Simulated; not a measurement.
# C5H12O: single points with varied inputs, part 2 of 2

Gaussian basis; the settings change from run to run. Earlier steps stand in the parts before.

## Step 8: BLYP/6-31G

Options: a point charge of -1.00 e beside it, D3(BJ) dispersion, high accuracy.

Contents of in.yaml:

```yaml
crystal:
  periodic: [false, false, false]
  atoms:
    - {symbol: C, position_ang: [-1.777597, -1.245597, -0.051927]}
    - {symbol: C, position_ang: [-0.287171, -1.023230, 0.140383]}
    - {symbol: C, position_ang: [0.182696, 0.392114, -0.179420]}
    - {symbol: C, position_ang: [-0.350801, 1.422651, 0.804364]}
    - {symbol: C, position_ang: [1.703105, 0.465832, -0.221107]}
    - {symbol: O, position_ang: [2.291972, -0.386512, -1.180470]}
    - {symbol: H, position_ang: [-2.377187, -0.620575, 0.614062]}
    - {symbol: H, position_ang: [-2.078632, -1.017637, -1.078862]}
    - {symbol: H, position_ang: [-2.048384, -2.285015, 0.146731]}
    - {symbol: H, position_ang: [0.270942, -1.720836, -0.490224]}
    - {symbol: H, position_ang: [-0.007469, -1.256328, 1.175749]}
    - {symbol: H, position_ang: [-0.185172, 0.654273, -1.184087]}
    - {symbol: H, position_ang: [-0.007055, 2.429509, 0.552777]}
    - {symbol: H, position_ang: [-0.009589, 1.198080, 1.820085]}
    - {symbol: H, position_ang: [-1.441662, 1.442012, 0.818898]}
    - {symbol: H, position_ang: [2.015492, 1.507770, -0.381129]}
    - {symbol: H, position_ang: [2.111892, 0.151674, 0.744676]}
    - {symbol: H, position_ang: [1.994608, -0.108179, -2.050498]}
basis:
  gaussian: {orbitals: 6-31G, point_charges: [{charge: -1.00, position_ang: [5.985, 0.028, 0.744]}]}
hamiltonian: {xc: {name: BLYP}, dispersion: d3bj}
accuracy: high
output: {forces: true}
```

On the command line:

```bash
> dft run in.yaml --threads 2 --pin off --events-out ev --progress --plain --max-ram 22528MiB --backend cpu
```

Output:

```text
Functional definition: BLYP
  name "BLYP"
  cite "Becke, Phys. Rev. A 38, 3098 (1988) doi:10.1103/PhysRevA.38.3098"
  cite "Lee, Yang & Parr, Phys. Rev. B 37, 785 (1988) doi:10.1103/PhysRevB.37.785"
  parameter beta = 0.0042
  parameter a = 0.04918
  parameter b = 0.132
  parameter c = 0.2533
  parameter d = 0.349
  exchange = b88_x(beta = beta)
  correlation = lyp_c(a = a, b = b, c = c, d = d)
2165 factors; integrals over basis functions are off by at most 4.8e-9 eV
mean field evaluation 1: about -7406.4024 eV, gradient 8.0e1 eV
mean field evaluation 2: about -7384.9975 eV, gradient 1.2e2 eV
mean field evaluation 4: about -7421.5714 eV, gradient 8.1e0 eV
mean field evaluation 8: about -7421.6667 eV, gradient 6.1e-2 eV
mean field evaluation 16: about -7421.6667 eV, gradient 2.2e-6 eV
mean field -7421.66666550 eV, -272.7412193708 hartree, gradient 1.8e-8 eV, S^2 0.000000; 0 other end points of the search recorded, 0 dependent functions left out
the calculation of the forces begins
reference -7421.66672285 eV, -272.7412214784 hartree; 25, 25 occupied and 53, 53 virtual orbitals, 2165 factors
Total energy: -7422.44347476 eV, -272.7697665845 hartree
Atom 0 at    -1.777597    -1.245597    -0.051927 Å, force    -0.321568    -0.110619    -0.011986 eV/Å
Atom 1 at    -0.287171    -1.023230     0.140383 Å, force     0.124708    -0.308288     0.086491 eV/Å
Atom 2 at     0.182696     0.392114    -0.179420 Å, force    -0.095353     0.104104    -0.192703 eV/Å
Atom 3 at    -0.350801     1.422651     0.804364 Å, force    -0.223670     0.265188     0.227017 eV/Å
Atom 4 at     1.703105     0.465832    -0.221107 Å, force     0.177620     0.793488     1.099403 eV/Å
Atom 5 at     2.291972    -0.386512    -1.180470 Å, force     0.743316    -1.556433     0.034334 eV/Å
Atom 6 at    -2.377187    -0.620575     0.614062 Å, force    -0.229860     0.233325     0.229202 eV/Å
Atom 7 at    -2.078632    -1.017637    -1.078862 Å, force    -0.126673     0.092397    -0.371698 eV/Å
Atom 8 at    -2.048384    -2.285015     0.146731 Å, force    -0.133861    -0.393724     0.069237 eV/Å
Atom 9 at     0.270942    -1.720836    -0.490224 Å, force     0.247019    -0.192804    -0.202070 eV/Å
Atom 10 at    -0.007469    -1.256328     1.175749 Å, force     0.114481    -0.090273     0.328526 eV/Å
Atom 11 at    -0.185172     0.654273    -1.184087 Å, force    -0.184204     0.100264    -0.399412 eV/Å
Atom 12 at    -0.007055     2.429509     0.552777 Å, force     0.138565     0.336422    -0.068894 eV/Å
Atom 13 at    -0.009589     1.198080     1.820085 Å, force     0.132246    -0.063063     0.319088 eV/Å
Atom 14 at    -1.441662     1.442012     0.818898 Å, force    -0.421331     0.027306     0.028663 eV/Å
Atom 15 at     2.015492     1.507770    -0.381129 Å, force     0.099371     0.370244     0.032519 eV/Å
Atom 16 at     2.111892     0.151674     0.744676 Å, force     0.199432    -0.025487     0.162521 eV/Å
Atom 17 at     1.994608    -0.108179    -2.050498 Å, force    -0.274019     0.360525    -1.436619 eV/Å
Dipole moment:    -0.009797     0.257169    -0.061096 e Å
```

Run time: 7 s. Hardware: 2 threads of AMD EPYC 7R13, shared host; peak memory 0.31 GiB.

Largest force 1.725 eV/Å, dipole 1.27 D.

## Step 9: r2SCAN50/aug-cc-pVTZ

Options: atoms shaken by 0.08 Å.

Contents of in.yaml:

```yaml
crystal:
  periodic: [false, false, false]
  atoms:
    - {symbol: C, position_ang: [-1.933429, -1.270169, -0.020390]}
    - {symbol: C, position_ang: [-0.354641, -1.025122, 0.136078]}
    - {symbol: C, position_ang: [0.255078, 0.491036, -0.210187]}
    - {symbol: C, position_ang: [-0.367145, 1.423691, 0.654262]}
    - {symbol: C, position_ang: [1.651342, 0.423081, -0.248963]}
    - {symbol: O, position_ang: [2.287185, -0.324109, -1.059378]}
    - {symbol: H, position_ang: [-2.339567, -0.568943, 0.676843]}
    - {symbol: H, position_ang: [-2.186338, -1.052227, -1.062868]}
    - {symbol: H, position_ang: [-2.160221, -2.338689, 0.147124]}
    - {symbol: H, position_ang: [0.222473, -1.637984, -0.366374]}
    - {symbol: H, position_ang: [0.020642, -1.414400, 1.131302]}
    - {symbol: H, position_ang: [-0.378317, 0.584219, -1.189473]}
    - {symbol: H, position_ang: [-0.081578, 2.319409, 0.562430]}
    - {symbol: H, position_ang: [0.094299, 1.125600, 1.847011]}
    - {symbol: H, position_ang: [-1.455581, 1.426218, 0.805579]}
    - {symbol: H, position_ang: [1.964822, 1.528605, -0.426965]}
    - {symbol: H, position_ang: [2.099070, 0.157999, 0.803311]}
    - {symbol: H, position_ang: [1.800459, -0.095960, -2.091883]}
basis:
  gaussian: {orbitals: aug-cc-pVTZ}
hamiltonian: {xc: {name: r2SCAN50}}
output: {forces: true}
```

On the command line:

```bash
> dft run in.yaml --threads 2 --pin off --events-out ev --progress --plain --max-ram 22528MiB --backend cuda --devices 0, --max-vram 18GiB
```

Output:

```text
Functional definition: r2SCAN50
  name "r2SCAN50"
  cite "Bursch, Neugebauer, Ehlert & Grimme, J. Chem. Phys. 156, 134105 (2022) doi:10.1063/5.0086040"
  cite "Furness, Kaplan, Ning, Perdew & Sun, J. Phys. Chem. Lett. 11, 8208 (2020) doi:10.1021/acs.jpclett.0c02405"
  cite "Furness, Kaplan, Ning, Perdew & Sun, J. Phys. Chem. Lett. 11, 9248 (2020) doi:10.1021/acs.jpclett.0c03077"
  parent r2scan
  parameter a = 0.5
  parameter k0 = 0.174
  parameter k1 = 0.065
  parameter a1 = 4.9479
  exchange = (1 - a)*r2scan_x(k0 = k0, k1 = k1, a1 = a1) + a*exact_x
  correlation = r2scan_c
2132 factors; their error is unknown
mean field evaluation 1: about -7409.4285 eV, gradient 7.0e1 eV
mean field evaluation 2: about -7411.2549 eV, gradient 6.6e1 eV
mean field evaluation 4: about -7421.0146 eV, gradient 3.2e0 eV
mean field evaluation 8: about -7421.0363 eV, gradient 4.6e-2 eV
mean field evaluation 16: about -7421.0123 eV, gradient 1.3e-4 eV
mean field -7421.01230227 eV, -272.7171719655 hartree, gradient 6.1e-5 eV, S^2 0.000000; 0 other end points of the search recorded, 0 dependent functions left out
the calculation of the forces begins
reference -7421.01231643 eV, -272.7171724859 hartree; 25, 25 occupied and 527, 527 virtual orbitals, 2132 factors
Total energy: -7421.01231643 eV, -272.7171724859 hartree
Atom 0 at    -1.933429    -1.270169    -0.020390 Å, force     3.341460    -0.071730    -0.703072 eV/Å
Atom 1 at    -0.354641    -1.025122     0.136078 Å, force    -1.786193     2.676888     3.216186 eV/Å
Atom 2 at     0.255078     0.491036    -0.210187 Å, force    -7.404821    -5.737046    -2.170972 eV/Å
Atom 3 at    -0.367145     1.423691     0.654262 Å, force    -1.209381    -5.131942     7.422961 eV/Å
Atom 4 at     1.651342     0.423081    -0.248963 Å, force     2.869142     5.822296     4.997229 eV/Å
Atom 5 at     2.287185    -0.324109    -1.059378 Å, force    -0.672971    -2.574789    -9.466207 eV/Å
Atom 6 at    -2.339567    -0.568943     0.676843 Å, force    -0.980225    -0.213224     0.099638 eV/Å
Atom 7 at    -2.186338    -1.052227    -1.062868 Å, force    -0.245903     0.165539     0.515370 eV/Å
Atom 8 at    -2.160221    -2.338689     0.147124 Å, force    -0.003923     0.982089     0.297238 eV/Å
Atom 9 at     0.222473    -1.637984    -0.366374 Å, force     2.123511    -3.047773    -3.649689 eV/Å
Atom 10 at     0.020642    -1.414400     1.131302 Å, force    -0.935568     1.341765    -0.351214 eV/Å
Atom 11 at    -0.378317     0.584219    -1.189473 Å, force     2.226059     0.218301     0.712998 eV/Å
Atom 12 at    -0.081578     2.319409     0.562430 Å, force     2.173927     6.981169    -1.015470 eV/Å
Atom 13 at     0.094299     1.125600     1.847011 Å, force    -1.533669     1.008679    -3.309371 eV/Å
Atom 14 at    -1.455581     1.426218     0.805579 Å, force     0.680162    -0.455215    -0.573032 eV/Å
Atom 15 at     1.964822     1.528605    -0.426965 Å, force    -0.117133    -1.169892     0.651829 eV/Å
Atom 16 at     2.099070     0.157999     0.803311 Å, force    -1.252549     0.680514    -1.615874 eV/Å
Atom 17 at     1.800459    -0.095960    -2.091883 Å, force     2.728076    -1.475628     4.941453 eV/Å
Dipole moment:    -0.251630     0.135760    -0.219109 e Å
```

It took 5.5 s on 1 × H100 (card shared with other runs) with 2 threads of AMD EPYC 7R13, shared host; peak host memory 1.2 GiB.

Largest force 9.833 eV/Å, dipole 1.73 D.

## Step 10: PBE0-DH/aug-cc-pVTZ

Contents of in.yaml:

```yaml
crystal:
  periodic: [false, false, false]
  atoms:
    - {symbol: C, position_ang: [-1.777597, -1.245597, -0.051927]}
    - {symbol: C, position_ang: [-0.287171, -1.023230, 0.140383]}
    - {symbol: C, position_ang: [0.182696, 0.392114, -0.179420]}
    - {symbol: C, position_ang: [-0.350801, 1.422651, 0.804364]}
    - {symbol: C, position_ang: [1.703105, 0.465832, -0.221107]}
    - {symbol: O, position_ang: [2.291972, -0.386512, -1.180470]}
    - {symbol: H, position_ang: [-2.377187, -0.620575, 0.614062]}
    - {symbol: H, position_ang: [-2.078632, -1.017637, -1.078862]}
    - {symbol: H, position_ang: [-2.048384, -2.285015, 0.146731]}
    - {symbol: H, position_ang: [0.270942, -1.720836, -0.490224]}
    - {symbol: H, position_ang: [-0.007469, -1.256328, 1.175749]}
    - {symbol: H, position_ang: [-0.185172, 0.654273, -1.184087]}
    - {symbol: H, position_ang: [-0.007055, 2.429509, 0.552777]}
    - {symbol: H, position_ang: [-0.009589, 1.198080, 1.820085]}
    - {symbol: H, position_ang: [-1.441662, 1.442012, 0.818898]}
    - {symbol: H, position_ang: [2.015492, 1.507770, -0.381129]}
    - {symbol: H, position_ang: [2.111892, 0.151674, 0.744676]}
    - {symbol: H, position_ang: [1.994608, -0.108179, -2.050498]}
basis:
  gaussian: {orbitals: aug-cc-pVTZ}
hamiltonian: {xc: {name: PBE0-DH}}
output: {forces: true}
```

Same command.

Output:

```text
Functional definition: PBE0-DH
  name "PBE0-DH"
  cite "Brémond & Adamo, J. Chem. Phys. 135, 024106 (2011) doi:10.1063/1.3604569"
  cite "Perdew, Burke & Ernzerhof, Phys. Rev. Lett. 77, 3865 (1996) doi:10.1103/PhysRevLett.77.3865"
  parameter a = 1/2
  parameter c = 1/8
  exchange = (1 - a)*pbe_x + a*exact_x
  correlation = (1 - c)*pbe_c + c*(mp2_os + mp2_ss)
3091 factors; integrals over basis functions are off by at most 9.8e-4 eV
mean field evaluation 1: about -7407.1855 eV, gradient 6.9e1 eV
mean field evaluation 2: about -7407.2439 eV, gradient 6.9e1 eV
mean field evaluation 4: about -7417.7313 eV, gradient 5.3e0 eV
mean field evaluation 8: about -7417.7905 eV, gradient 5.2e-1 eV
mean field evaluation 16: about -7417.7910 eV, gradient 1.1e-4 eV
mean field -7417.79101507 eV, -272.5987918443 hartree, gradient 8.7e-6 eV, S^2 0.000000; 0 other end points of the search recorded, 0 dependent functions left out
6 core orbitals not correlated: weight in the atoms' cores, before any rotation towards them, 1.000 or more for the frozen orbitals, at most 0.000 for the correlated occupied ones
reference -7417.79104928 eV, -272.5987931019 hartree; 19, 19 occupied and 527, 527 virtual orbitals, 3091 factors
second order -37.90184748 eV of doubles, -0.00000000 eV of singles
the calculation of the forces begins
Total energy: -7422.52878022 eV, -272.7729015024 hartree
Atom 0 at    -1.777597    -1.245597    -0.051927 Å, force    -0.063229     0.000543    -0.011742 eV/Å
Atom 1 at    -0.287171    -1.023230     0.140383 Å, force     0.063015    -0.034230     0.026554 eV/Å
Atom 2 at     0.182696     0.392114    -0.179420 Å, force    -0.017606    -0.001545    -0.081959 eV/Å
Atom 3 at    -0.350801     1.422651     0.804364 Å, force    -0.000683     0.027666     0.043142 eV/Å
Atom 4 at     1.703105     0.465832    -0.221107 Å, force     0.025624     0.030093     0.069339 eV/Å
Atom 5 at     2.291972    -0.386512    -1.180470 Å, force    -0.178550     0.202450    -0.176772 eV/Å
Atom 6 at    -2.377187    -0.620575     0.614062 Å, force     0.084416    -0.078389    -0.083465 eV/Å
Atom 7 at    -2.078632    -1.017637    -1.078862 Å, force     0.044790    -0.028434     0.131558 eV/Å
Atom 8 at    -2.048384    -2.285015     0.146731 Å, force     0.041795     0.132826    -0.024366 eV/Å
Atom 9 at     0.270942    -1.720836    -0.490224 Å, force    -0.079596     0.088796     0.080280 eV/Å
Atom 10 at    -0.007469    -1.256328     1.175749 Å, force    -0.039077     0.035461    -0.129623 eV/Å
Atom 11 at    -0.185172     0.654273    -1.184087 Å, force     0.049332    -0.037945     0.132089 eV/Å
Atom 12 at    -0.007055     2.429509     0.552777 Å, force    -0.038475    -0.128981     0.025215 eV/Å
Atom 13 at    -0.009589     1.198080     1.820085 Å, force    -0.038479     0.022555    -0.128595 eV/Å
Atom 14 at    -1.441662     1.442012     0.818898 Å, force     0.137951    -0.009818    -0.008534 eV/Å
Atom 15 at     2.015492     1.507770    -0.381129 Å, force    -0.038539    -0.165910     0.007032 eV/Å
Atom 16 at     2.111892     0.151674     0.744676 Å, force    -0.058424     0.037161    -0.132456 eV/Å
Atom 17 at     1.994608    -0.108179    -2.050498 Å, force     0.105734    -0.092298     0.262306 eV/Å
Dipole moment:    -0.228427     0.229056    -0.070776 e Å
```

It took 11 s on 1 × H100 (card shared with other runs) with 2 threads of AMD EPYC 7R13, shared host; peak host memory 4.9 GiB.

Largest force 0.323 eV/Å, dipole 1.59 D.

## Step 11: The runs in one table

```
               level  charge  multiplicity               geometry  functions  energy (eV)   time
    RPBE/aug-cc-pVDZ       0             1  relaxed, point charge        246    -7431.672   17 s
  PBEsol/aug-pcseg-2       1             2                relaxed        552    -7381.163   40 s
 revPBE0/aug-pcseg-2       0             1                relaxed        552    -7428.552  7.5 s
   PBE0-DH/6-31++G**       0             1                relaxed        186    -7419.563   16 s
B2GP-PLYP/cc-pVTZ-DK       0             1                 shaken        348    -7399.855   23 s
    B3LYP5/def2-TZVP       1             2                relaxed        258    -7416.391   33 s
          BLYP/6-31G       0             1  relaxed, point charge         78    -7422.443    7 s
r2SCAN50/aug-cc-pVTZ       0             1                 shaken        552    -7421.012  5.5 s
 PBE0-DH/aug-cc-pVTZ       0             1                relaxed        552    -7422.529   11 s
```

## Step 12: Results

This closing draws on all 2 parts.

| quantity | value |
| --- | --- |
| runs | 9 |
| quickest | r2SCAN50/aug-cc-pVTZ, 5.5 s |
| slowest | PBEsol/aug-pcseg-2, 40 s |
| spread of total energies, same state and geometry | 9.0 eV |
| dipole, same state and geometry | 1.55 to 1.59 D |

In words: PBEsol/aug-pcseg-2 took 7 times as long as r2SCAN50/aug-cc-pVTZ. The jobs differ in tasks and options as well as level. Total energies at one charge and spin differ by 9 eV between levels, so only differences within one level mean anything. At the PBE0-D4/def2-TZVP geometry and in the same state, runs without warnings or point charges leave forces up to 0.32 eV/Å (PBE0-DH/aug-cc-pVTZ), against 72.4 eV/Å where the atoms were moved.
